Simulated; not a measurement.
In the unnamed program at the PBE level (PAW), TiSi₂ in the orthorhombic phase (Fddd; Ti on 8b, Si on 16f) relaxes to a = 4.802 Å, b = 8.265 Å, c = 8.571 Å. Against the elements it lies at -0.56 eV/atom, with no fitted shifts.

Electronic character: metallic (no gap).

The bulk modulus is 140 GPa.

Measured, for comparison: ΔH_f (eV/atom) -0.59 [room temperature; 298 K; as given in Amanda Wang, Ryan Kingsbury, Matthew McDermott et al., Scientific Reports (2021), doi:10.1038/s41598-021-94550-5] against -0.56. The calculation is for a static lattice.

The cell was relaxed with PBE under the symmetry of its start. No spin polarisation was allowed. The references are the lowest solids computed at this level, not always the standard phases.

Potentials: the earlier of the program's two PAW sets.
